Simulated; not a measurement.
**C4H4: reading failed and doubtful runs**

3 inputs were typed for C4H4. Each is run as it stands; the log then has to tell whether the result can be used.

The runs use an electronic-structure code, Gaussian basis; the settings change from run to run.

## 1. The molecule

The structure was relaxed beforehand with PBE0-D4 in a triple-zeta def2 set.

SMILES `C=C1C=C1`, 8 atoms, charge 0, spin multiplicity 1.

Atoms are counted from 1 here; the program's logs count them from 0.

Bond lengths: C1–C2 1.324 Å, C1–H5 1.082 Å, C1–H6 1.082 Å, C2–C3 1.432 Å, C2–C4 1.432 Å, C3–C4 1.313 Å, C3–H7 1.078 Å, C4–H8 1.078 Å. Angles: C2–C1–H5 120.8°, C2–C1–H6 120.8°, H5–C1–H6 118.3°, C1–C2–C3 152.7°, C1–C2–C4 152.7°, C3–C2–C4 54.6°, C2–C3–C4 62.7°, C2–C3–H7 149.4°, C4–C3–H7 147.9°, C2–C4–C3 62.7°, C2–C4–H8 149.4°, C3–C4–H8 147.9°.

## 2. Input 1

File in.yaml:

```yaml
crystal:
  periodic: [false, false, false]
  atoms:
    - {symbol: C, position_ang: [-0.815148, 1.195354, -0.173405]}
    - {symbol: C, position_ang: [-0.069726, 0.111025, -0.023319]}
    - {symbol: C, position_ang: [1.187892, -0.559248, 0.118989]}
    - {symbol: C, position_ang: [0.105463, -1.302860, 0.122853]}
    - {symbol: H, position_ang: [-1.893130, 1.123281, -0.233539]}
    - {symbol: H, position_ang: [-0.361380, 2.175483, -0.238943]}
    - {symbol: H, position_ang: [2.263084, -0.511127, 0.181217]}
    - {symbol: H, position_ang: [-0.324857, -2.289007, 0.190444]}
basis:
  gaussian: {orbitals: cc-pVDZ, nuclear_model: gaussian}
magnetization: {spin_polarized: true, initial_magnetization: 2}
hamiltonian: {xc: {name: B3LYP-D3}}
output: {forces: true}
```

On the command line:

```sh
$ dft run in.yaml --threads 2 --pin off --events-out ev --progress --plain --max-ram 4352MiB
```

The program printed:

```text
Error: YAML parse error: error: line 15 column 19: hamiltonian.xc: no functional is named "B3LYP-D3"; the names, which are not case-sensitive, are SVWN5, SPW92, PBE, PBE0, PBEsol, revPBE, revPBE0, RPBE, rPW86-PBE, HSE06, wPBEh, LC-wPBE, HISS, HF, BLYP, B3LYP, B3LYP5, BHLYP, CAM-B3LYP, r2SCAN, r2SCANh, r2SCAN0, r2SCAN50, B97, wB97, wB97X, wB97X-V, B97M-V, wB97M-V, B2PLYP, B2GP-PLYP, PBE0-DH, PBE-QIDH
  --> <input>:15:19
   |
13 |   gaussian: {orbitals: cc-pVDZ, nuclear_model: gaussian}
14 | magnetization: {spin_polarized: true, initial_magnetization: 2}
15 | hamiltonian: {xc: {name: B3LYP-D3}}
   |                   ^ hamiltonian.xc: no functional is named "B3LYP-D3"; the names, which are not case-sensitive, are SVWN5, SPW92, PBE, PBE0, PBEsol, revPBE, revPBE0, RPBE, rPW86-PBE, HSE06, wPBEh, LC-wPBE, HISS, HF, BLYP, B3LYP, B3LYP5, BHLYP, CAM-B3LYP, r2SCAN, r2SCANh, r2SCAN0, r2SCAN50, B97, wB97, wB97X, wB97X-V, B97M-V, wB97M-V, B2PLYP, B2GP-PLYP, PBE0-DH, PBE-QIDH
16 | output: {forces: true}
   |
```

Run time: 0.05 s. Hardware: 2 threads of Arm Neoverse V1, shared host.

Diagnosis: The program refused the input. The method's name isn't one that the program takes here. It also asks for charge 0 and multiplicity 3, another species or state than the molecule above. Fix: name a functional that the program knows, and set charge and spin to those of the species named.

## 3. Input 2

File in.yaml:

```yaml
crystal:
  periodic: [true, true, true]
  atoms:
    - {symbol: C, position_ang: [-0.815148, 1.195354, -0.173405]}
    - {symbol: C, position_ang: [-0.069726, 0.111025, -0.023319]}
    - {symbol: C, position_ang: [1.187892, -0.559248, 0.118989]}
    - {symbol: C, position_ang: [0.105463, -1.302860, 0.122853]}
    - {symbol: H, position_ang: [-1.893130, 1.123281, -0.233539]}
    - {symbol: H, position_ang: [-0.361380, 2.175483, -0.238943]}
    - {symbol: H, position_ang: [2.263084, -0.511127, 0.181217]}
    - {symbol: H, position_ang: [-0.324857, -2.289007, 0.190444]}
basis:
  gaussian: {orbitals: cc-pVDZ}
total_charge: 1
magnetization: {spin_polarized: true, initial_magnetization: 1}
hamiltonian: {xc: {name: LC-wPBE}, pseudopotentials: {relativity: scalar}}
scf: {lower_state_search: off}
output: {forces: true}
```

Launched as before.

The program printed:

```text
Error: YAML parse error: error: line 2 column 3: crystal: missing field `lattice` (a structure is typed as `lattice` and `atoms`, a molecule's as `atoms` in Å alone, or read from a run's directory, `checkpoint`)
 --> <input>:2:3
  |
1 | crystal:
2 |   periodic: [true, true, true]
  |   ^ crystal: missing field `lattice` (a structure is typed as `lattice` and `atoms`, a molecule's as `atoms` in Å alone, or read from a run's directory, `checkpoint`)
3 |   atoms:
4 |     - {symbol: C, position_ang: [-0.815148, 1.195354, -0.173405]}
  |
```

Run time: 0.05 s. Hardware: 2 threads of Arm Neoverse V1, shared host.

What is wrong: Refused before any calculation. The molecule is marked periodic without a cell. It also asks for charge 1 and multiplicity 2, another species or state than the molecule above. Cure: set periodic to false, or give a lattice, and set charge and spin to those of the species named.

## 4. Input 3

File in.yaml:

```yaml
crystal:
  periodic: [false, false, false]
  atoms:
    - {symbol: C, position_ang: [-0.815148, 1.195354, -0.173405]}
    - {symbol: C, position_ang: [-0.069726, 0.111025, -0.023319]}
    - {symbol: C, position_ang: [1.187892, -0.559248, 0.118989]}
    - {symbol: C, position_ang: [0.105463, -1.302860, 0.122853]}
    - {symbol: H, position_ang: [-1.893130, 1.123281, -0.233539]}
    - {symbol: H, position_ang: [-0.361380, 2.175483, -0.238943]}
    - {symbol: H, position_ang: [2.263084, -0.511127, 0.181217]}
    - {symbol: H, position_ang: [-0.324857, -2.289007, 0.190444]}
basis:
  gaussian: {orbitals: aug-cc-pVDZ}
hamiltonian: {xc: {name: HF}}
correlation: {active_space: {window: {electrons: 40, orbitals: 30}}}
output: {forces: true}
```

The command is unchanged.

The program printed:

```text
Functional definition: HF
  name "HF"
  cite "Fock, Z. Phys. 61, 126 (1930) doi:10.1007/BF01340294"
  parent pbe
  exchange = exact_x
  correlation = 0
1292 factors; integrals over basis functions are off by at most 6.4e-4 eV
mean field evaluation 1: about -4178.8331 eV, gradient 3.3e1 eV
mean field evaluation 2: about -4178.8333 eV, gradient 3.3e1 eV
mean field evaluation 4: about -4182.0431 eV, gradient 3.5e0 eV
mean field evaluation 8: about -4182.0851 eV, gradient 2.7e-4 eV
mean field -4182.08513865 eV, -153.6887941261 hartree, gradient 8.6e-7 eV, S^2 0.000000; 0 other end points of the search recorded, 0 dependent functions left out
reference -4182.08513865 eV, -153.6887941261 hartree; 14, 14 occupied and 114, 114 virtual orbitals, 1292 factors
Error: 40 electrons in 30 orbitals form no window around the highest filled level of the reference
```

Wall time 1.1 s (2 threads of Arm Neoverse V1, shared host).

Diagnosis: It ended in an error. The active space doesn't fit the electrons. Fix: choose a window whose electrons and orbitals fit the reference.

## 5. How the tries ended

```
input             level                ended                                                    cause    time
    1  B3LYP-D3/cc-pVDZ              refused  the method's name isn't one that the program takes here  0.05 s
    2   LC-wPBE/cc-pVDZ              refused           the molecule is marked periodic without a cell  0.05 s
    3    HF/aug-cc-pVDZ  stopped by an error               the active space doesn't fit the electrons   1.1 s
```

In words: 2 refused, 1 stopped by an error. A refusal costs next to no computing time.
